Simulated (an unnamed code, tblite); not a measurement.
Tetradymite Bi₂Te₃: properties by level of theory

Reference values: lattice constant a 4.386 Å (measured, temperature not stated, not corrected to a static lattice; as tabulated in Luo et al. (2012), arXiv:1308.1523); lattice parameter c 30.497 Å (measured, temperature not stated, not corrected to a static lattice; as tabulated in Luo et al. (2012), arXiv:1308.1523).

```json
[
 {"level (code)": "GFN1-xTB (tblite)", "lattice parameter a (Å)": "4.273", "lattice parameter c (Å)": "28.995"},
 {"level (code)": "r²SCAN (unnamed code)", "lattice parameter a (Å)": "4.419", "lattice parameter c (Å)": "32.307"},
 {"level (code)": "PBE0 (unnamed code)", "lattice parameter a (Å)": "(withheld)", "lattice parameter c (Å)": "32.544"}
]
```

What belongs in the gaps?


- PBE0 (unnamed code), lattice parameter a (Å): 4.390

Differences from the reference values (errors of the level alone only where the reference is corrected to a static lattice):

```
level     lattice constant a (%)  lattice parameter c (%)
--------  ----------------------  -----------------------
GFN1-xTB                   -2.58                    -4.93
r²SCAN                     +0.75                    +5.94
PBE0                       +0.09                    +6.71
```

Nearest: lattice constant a, not ranked (reference at room or unstated temperature); lattice parameter c, not ranked (reference at room or unstated temperature).

Caveats: the cell comes from a level without a dispersion term, which matters for the spacing of layers, chains or molecules (r²SCAN, PBE0); the method was fitted mainly to molecules (GFN1-xTB); the run uses a supercell at the zone centre in place of a k mesh (GFN1-xTB); this level closes the gap of the solid (GFN1-xTB). The unnamed code's density-functional and Hartree–Fock values are scalar-relativistic unless marked +SOC, with PAW data made under PBE.

Differences are worked out from the printed values.

Static lattice: no zero-point or thermal effects.
